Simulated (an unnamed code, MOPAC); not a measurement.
**Ladder of methods for the band gap of zinc-blende AlN (metastable phase)**

Reference value: 5.34 eV (measured, temperature not stated, not corrected to a static lattice; as tabulated in Deguchi et al. (2016), arXiv:1512.06930).

| level (code) | value (eV) | cell (Å³/atom) |
|---|---|---|
| PM3 semi-empirical Hartree-Fock (MOPAC) | 6.54 | 10.50 |
| LDA (unnamed code) | (withheld) | 10.50 |
| BLYP (unnamed code) | (withheld) | 10.50 |
| PBE (unnamed code) | 3.32 (indirect) | 10.50 |
| PBEsol (unnamed code) | 3.19 (indirect) | 10.50 |
| PBE-D3(BJ) (unnamed code) | 3.32 | 10.45 |
| PBEsol-D3(BJ) (unnamed code) | 3.20 (indirect) | 10.31 |
| r²SCAN (unnamed code) | (withheld) | 10.50 |
| r²SCAN+rVV10 (unnamed code) | 3.90 (indirect) | 10.39 |
| HSE06 (unnamed code) | 4.54 (indirect) | 10.50 |
| Hartree–Fock (unnamed code) | (withheld) | 10.50 |
| G0W0@HSE06 (unnamed code) | 5.64 (indirect) | 10.50 |

Task: Some entries are withheld; supply them.

Result: 
- LDA (unnamed code), value (eV): 3.24 (indirect)
- BLYP (unnamed code), value (eV): 3.68 (indirect)
- r²SCAN (unnamed code), value (eV): 3.93 (indirect)
- Hartree–Fock (unnamed code), value (eV): 12.04 (indirect)

Differences against the reference: PM3 semi-empirical Hartree-Fock (MOPAC) +1.20 eV, LDA -2.10 eV, BLYP -1.66 eV, PBE -2.02 eV, PBEsol -2.15 eV, PBE-D3(BJ) -2.02 eV, PBEsol-D3(BJ) -2.14 eV, r²SCAN -1.41 eV, r²SCAN+rVV10 -1.44 eV, HSE06 -0.80 eV, Hartree–Fock +6.70 eV, G0W0@HSE06 +0.30 eV.

Leaving aside PM3 semi-empirical Hartree-Fock (MOPAC) (doubt noted below): Once the reference is moved by up to 0.37 eV (a margin picked here for doubts on the reference and the settings, and for temperature and zero-point motion) and values within 0.03 eV count as equal, the nearest can be G0W0@HSE06 (+0.30 eV) or HSE06 (-0.80 eV). Farthest off among them: Hartree–Fock (+6.70 eV).

Semilocal Kohn–Sham gaps run low as a rule, and all computed gaps are for a static lattice, while measured ones hold electron–phonon shifts unless said otherwise.  PM3 semi-empirical Hartree-Fock (MOPAC), PBE-D3(BJ): the gap is read on the k mesh or supercell of the run alone and can be too large. PM3 semi-empirical Hartree-Fock (MOPAC): the method was fitted mainly to molecules. PM3 semi-empirical Hartree-Fock (MOPAC): gaps of these semi-empirical methods are Hartree–Fock-like level differences, and their formation enthalpies are fitted 298 K values. G0W0@HSE06: GW on a hybrid start was not checked against another program. Values are at the measured cell; PBE-D3(BJ) at the level's own relaxed cell; PBEsol-D3(BJ) at the level's own relaxed cell; r²SCAN+rVV10 at the level's own equilibrium cell. Cutoffs and k meshes differ between the levels. The unnamed code's density-functional and Hartree–Fock values are scalar-relativistic unless marked +SOC, with PAW data made under PBE.

Differences are worked out from the printed values.
